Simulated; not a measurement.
### Question
HgSe (zinc blende, F-43m) is relaxed with DFT-r²SCAN with PAW potentials. What lattice parameters of the conventional cell result?

### Answer
a = 6.183 Å.

### Question
Is it a metal or does it have a gap at this level?

### Answer
No gap at this level.

Measured, for comparison: a (Å) 6.085 [room temperature; 293 K; as given in arXiv:0908.2634] against 6.183. The calculation is for a static lattice.

The r²SCAN relaxation kept the symmetry of its start; of distortions, only those at the zone centre were tested. Spin–orbit coupling is left out wherever it is not named.

Potentials: the later of the program's two PAW sets.
